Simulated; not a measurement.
# MgNaH (singlet): correlated methods under varied settings at distance Na1–Mg2 = 2.686 Å

Aim: run MgNaH (singlet) at one geometry under a spread of methods and options, and see what each costs and gives.

Method: the settings change from run to run; program: unnamed code, Gaussian basis.

40 further runs of the same task are left out: 23 for a known fault of the program, 13 that didn't finish, 4 set aside as unsound or not needed. Runs told in other sessions of the task aren't counted.

## Step 1: The geometry

The geometry derives from a PBE0/def2-TZVP stationary point (not a proven minimum). One bond is set to the value named and the two fragments are kept rigid.

3 atoms, charge 0, spin multiplicity 1.

Atoms are counted from 1 here; the program's logs count them from 0.

Bond lengths: Na1–Mg2 2.686 Å, Mg2–H3 1.747 Å. Angles: Na1–Mg2–H3 180.0°.

## Step 2: CCSD(T) on RHF/cc-pVTZ

in.yaml reads:

```yaml
crystal:
  periodic: [false, false, false]
  atoms:
    - {symbol: Na, position_ang: [0.000000, 0.000000, 2.373133]}
    - {symbol: Mg, position_ang: [0.000000, 0.000000, -0.312867]}
    - {symbol: H, position_ang: [0.000000, 0.000000, -2.060267]}
basis:
  gaussian: {orbitals: cc-pVTZ}
magnetization: {spin_polarized: false}
correlation: {method: ccsd_t, electrons: outside_noble_gas}
scf: {lower_state_search: off}
output: {forces: true}
```

Command:

```sh
dft run in.yaml --threads 1 --pin off --events-out ev --progress --plain --max-ram 2393MiB
```

The log of the run, shortened:

```text
Functional definition: HF
  name "HF"
  cite "Fock, Z. Phys. 61, 126 (1930) doi:10.1007/BF01340294"
  parent pbe
[...]
462 factors; integrals over basis functions are off by at most 1.9e-3 eV
[...]
mean field -9851.15801829 eV, -362.0233798174 hartree, gradient 2.4e-6 eV, S^2 0.000000; 0 other end points of the search recorded, 0 dependent functions left out; unrestricted orbitals would lower it
10 core orbitals not correlated: weight in the atoms' cores, before any rotation towards them, 1.000 or more for the frozen orbitals, at most 0.000 for the correlated occupied ones
reference -9851.15801829 eV, -362.0233798174 hartree; 2, 2 occupied and 70, 70 virtual orbitals, 462 factors
second order -1.47057569 eV of doubles, -0.00000000 eV of singles
cycle   1  -1.76387185 eV  change   -2.9e-1 eV  update   6.7e-2
[...]
cycle  12  -1.95368619 eV  change   -2.4e-7 eV  update   1.8e-6
perturbative correction -0.02668782 eV, -0.0009807595 hartree
[...]
Total energy: -9853.13839230 eV, -362.0961572200 hartree
Atom 0 at     0.000000     0.000000     2.373133 Å, force     0.000000     0.000000     1.038428 eV/Å
Atom 1 at     0.000000     0.000000    -0.312867 Å, force    -0.000000    -0.000000    -0.974693 eV/Å
Atom 2 at     0.000000     0.000000    -2.060267 Å, force     0.000000     0.000000    -0.063735 eV/Å
Dipole moment:    -0.000000    -0.000000     1.316910 e Å
Checks for a lower state left out: starts, cluster_reference, orbital_swaps, neighbouring_geometries, increment
```

It took 4.4 s on 1 thread of Arm Neoverse N1, shared host.

From the report: correlation -1.9804 eV; T1 0.014; largest double amplitude 0.05.

## Step 3: MRCISD+Q(relaxed)(4,3)/6-31G

in.yaml reads:

```yaml
crystal:
  periodic: [false, false, false]
  atoms:
    - {symbol: Na, position_ang: [0.000000, 0.000000, 2.373133]}
    - {symbol: Mg, position_ang: [0.000000, 0.000000, -0.312867]}
    - {symbol: H, position_ang: [0.000000, 0.000000, -2.060267]}
basis:
  gaussian: {orbitals: 6-31G}
correlation: {method: fic_mrcisd_q_relaxed, electrons: outside_noble_gas, active_space: {window: {electrons: 4, orbitals: 3}}}
accuracy: high
```

Same command.

The log of the run, shortened:

```text
Functional definition: HF
  name "HF"
  cite "Fock, Z. Phys. 61, 126 (1930) doi:10.1007/BF01340294"
  parent pbe
[...]
555 factors; integrals over basis functions are off by at most 3.5e-9 eV
[...]
mean field -9850.04202339 eV, -361.9823677612 hartree, gradient 2.2e-8 eV, S^2 0.000000; 0 other end points of the search recorded, 0 dependent functions left out
reference -9850.04202339 eV, -361.9823677612 hartree; 12, 12 occupied and 16, 16 virtual orbitals, 555 factors
state -9850.45402926 eV, -361.9975086977 hartree
contracted CI cycle   1: correlation 0.00000000 eV, 0.0000000000 hartree, residual 3.46e0 eV
contracted CI cycle   2: correlation -0.66087090 eV, -0.0242865575 hartree, residual 1.34e0 eV
contracted CI cycle   3: correlation -0.71389009 eV, -0.0262349769 hartree, residual 8.24e-1 eV
[...]
contracted CI cycle   9: correlation -0.90967573 eV, -0.0334299664 hartree, residual 1.95e-3 eV
contracted CI cycle  10: correlation -0.90967588 eV, -0.0334299719 hartree, residual 6.16e-4 eV
contracted CI cycle  11: correlation -0.90967590 eV, -0.0334299726 hartree, residual 2.99e-4 eV
contracted CI cycle  12: correlation -0.90967590 eV, -0.0334299727 hartree, residual 1.42e-4 eV
contracted CI cycle  13: correlation -0.90967590 eV, -0.0334299727 hartree, residual 5.89e-5 eV
contracted CI cycle  14: correlation -0.90967590 eV, -0.0334299727 hartree, residual 2.60e-5 eV
contracted CI cycle  15: correlation -0.90967590 eV, -0.0334299728 hartree, residual 1.08e-5 eV
contracted CI cycle  16: correlation -0.90967590 eV, -0.0334299728 hartree, residual 3.78e-6 eV
state -9850.26574632 eV, -361.9905894274 hartree; corrected -9851.22791241 eV, -362.0259483788 hartree
state -9850.45402926 eV, -361.9975086977 hartree; corrected -9851.24230756 eV, -362.0264773909 hartree
Total energy: -9851.24230756 eV, -362.0264773909 hartree
```

Wall time 1.3 s (1 thread of Arm Neoverse N1, shared host).

From the report: 9 determinants; active occupations 2.00, 1.97, 0.03.

## Step 4: NEVPT4(SD)(2,2)/6-31G

Edit in.yaml of step 3 so:

```diff
@@ -8,3 +8,2 @@
   gaussian: {orbitals: 6-31G}
-correlation: {method: fic_mrcisd_q_relaxed, electrons: outside_noble_gas, active_space: {window: {electrons: 4, orbitals: 3}}}
-accuracy: high
+correlation: {method: fic_nevpt4_sd, electrons: all, active_space: {window: {electrons: 2, orbitals: 2}}}
```

Same command.

The log of the run, shortened:

```text
Functional definition: HF
  name "HF"
  cite "Fock, Z. Phys. 61, 126 (1930) doi:10.1007/BF01340294"
  parent pbe
[...]
296 factors; integrals over basis functions are off by at most 1.0e-4 eV
[...]
mean field -9850.04193432 eV, -361.9823644879 hartree, gradient 2.7e-6 eV, S^2 0.000000; 0 other end points of the search recorded, 0 dependent functions left out
reference -9850.04193432 eV, -361.9823644879 hartree; 12, 12 occupied and 16, 16 virtual orbitals, 296 factors
state -9850.45143539 eV, -361.9974133749 hartree
state -9850.45143539 eV, -361.9974133749 hartree; corrected -9851.26465419 eV, -362.0272986145 hartree
state -9850.26465597 eV, -361.9905493576 hartree
state -9850.26465597 eV, -361.9905493576 hartree; corrected -9851.20974563 eV, -362.0252807620 hartree
state -9850.45143539 eV, -361.9974133749 hartree; corrected -9851.26465419 eV, -362.0272986145 hartree
[...]
Total energy: -9851.26465419 eV, -362.0272986145 hartree
```

Run time: 0.9 s. Hardware: 1 thread of Arm Neoverse N1, shared host.

From the report: 4 determinants; active occupations 1.97, 0.03.

## Step 5: NEVPT2(4,7)/STO-3G

in.yaml reads:

```yaml
crystal:
  periodic: [false, false, false]
  atoms:
    - {symbol: Na, position_ang: [0.000000, 0.000000, 2.373133]}
    - {symbol: Mg, position_ang: [0.000000, 0.000000, -0.312867]}
    - {symbol: H, position_ang: [0.000000, 0.000000, -2.060267]}
basis:
  gaussian: {orbitals: STO-3G}
hamiltonian: {pseudopotentials: {relativity: none}}
correlation: {method: sc_nevpt2, electrons: all, active_space: {window: {electrons: 4, orbitals: 7}}}
output: {forces: true}
```

Same command.

The log of the run, shortened:

```text
Functional definition: HF
  name "HF"
  cite "Fock, Z. Phys. 61, 126 (1930) doi:10.1007/BF01340294"
  parent pbe
[...]
179 factors; integrals over basis functions are off by at most 2.0e-4 eV
[...]
mean field -9723.63927957 eV, -357.3371526047 hartree, gradient 4.6e-6 eV, S^2 0.000000; 0 other end points of the search recorded, 0 dependent functions left out
reference -9723.63927957 eV, -357.3371526047 hartree; 12, 12 occupied and 7, 7 virtual orbitals, 179 factors
state -9724.65335441 eV, -357.3744191678 hartree
state -9724.65335441 eV, -357.3744191678 hartree; corrected -9726.24961886 eV, -357.4330808044 hartree
[...]
Total energy: -9726.24961886 eV, -357.4330808044 hartree
Atom 0 at     0.000000     0.000000     2.373133 Å, force     0.000000     0.000000    -2.485774 eV/Å
Atom 1 at     0.000000     0.000000    -0.312867 Å, force     0.000000     0.000000     0.818621 eV/Å
Atom 2 at     0.000000     0.000000    -2.060267 Å, force    -0.000000    -0.000000     1.667153 eV/Å
Dipole moment:     0.000000    -0.000000     1.577296 e Å
```

Wall time 0.87 s (1 thread of Arm Neoverse N1, shared host).

From the report: 151 determinants; active occupations 1.97, 1.94, 0.05, 0.02, 0.01, 0.01, 0.00.

## Step 6: CCSD(T)/cc-pVDZ

in.yaml reads:

```yaml
crystal:
  periodic: [false, false, false]
  atoms:
    - {symbol: Na, position_ang: [0.000000, 0.000000, 2.373133]}
    - {symbol: Mg, position_ang: [0.000000, 0.000000, -0.312867]}
    - {symbol: H, position_ang: [0.000000, 0.000000, -2.060267]}
basis:
  gaussian: {orbitals: cc-pVDZ}
magnetization: {spin_polarized: false}
hamiltonian: {xc: {name: PBE0}}
correlation: {method: ccsd_t, electrons: outside_noble_gas}
accuracy: high
scf: {lower_state_search: light}
```

Launched as before.

The log of the run, shortened:

```text
Functional definition: PBE0
  name "PBE0"
  cite "Adamo & Barone, J. Chem. Phys. 110, 6158 (1999) doi:10.1063/1.478522"
  cite "Perdew, Burke & Ernzerhof, Phys. Rev. Lett. 77, 3865 (1996) doi:10.1103/PhysRevLett.77.3865"
  parent pbe
[...]
805 factors; integrals over basis functions are off by at most 2.9e-9 eV
[...]
mean field -9870.27926698 eV, -362.7260727461 hartree, gradient 1.4e-8 eV, S^2 0.000000; 0 other end points of the search recorded, 0 dependent functions left out
10 core orbitals not correlated: weight in the atoms' cores, before any rotation towards them, 1.000 or more for the frozen orbitals, at most 0.000 for the correlated occupied ones
reference -9850.70938727 eV, -362.0068929316 hartree; 2, 2 occupied and 29, 29 virtual orbitals, 805 factors
second order -1.26603799 eV of doubles, -0.03864994 eV of singles
cycle   1  -1.61137416 eV  change   -3.1e-1 eV  update   6.7e-2
[...]
cycle  26  -1.79097066 eV  change  -5.9e-11 eV  update  2.1e-10
perturbative correction -0.02300871 eV, -0.0008455545 hartree
Total energy: -9852.52336664 eV, -362.0735554439 hartree
```

It took 6 s on 1 thread of Arm Neoverse N1, shared host.

From the report: correlation -1.8140 eV; T1 0.020; largest double amplitude 0.06. The orbitals are Kohn-Sham ones, so correlation energy and T1 don't compare with those on Hartree-Fock orbitals.

## Step 7: All runs side by side

Where basis and cores are those of an earlier FCI/cc-pVTZ run (-9853.1473 eV), and the records show the same count of frozen orbitals and kind of state, the miss against it is given; a blank cell means that this couldn't be shown.

| level | correlated | functions | energy (eV) | from FCI (meV) | time |
| --- | --- | --- | --- | --- | --- |
| CCSD(T) on RHF/cc-pVTZ | outside noble gas | 82 | -9853.1384 | 8.9 | 4.4 s |
| MRCISD+Q(relaxed)(4,3)/6-31G | outside noble gas | 28 | -9851.2423 |  | 1.3 s |
| NEVPT4(SD)(2,2)/6-31G | all | 28 | -9851.2647 |  | 0.9 s |
| NEVPT2(4,7)/STO-3G | all | 19 | -9726.2496 |  | 0.87 s |
| CCSD(T)/cc-pVDZ (on PBE0 orbitals) | outside noble gas | 41 | -9852.5234 |  | 6 s |

## Step 8: Summary of results

```
quantity                                    value
    runs                                        5
quickest               NEVPT2(4,7)/STO-3G, 0.87 s
 slowest  CCSD(T)/cc-pVDZ (on PBE0 orbitals), 6 s
```

**Reading.** Total energies in different bases, with other cores or another treatment of relativity can't be set against each other. CCSD(T)/cc-pVDZ (on PBE0 orbitals) took 7 times as long as NEVPT2(4,7)/STO-3G; the jobs differ in more than the method.
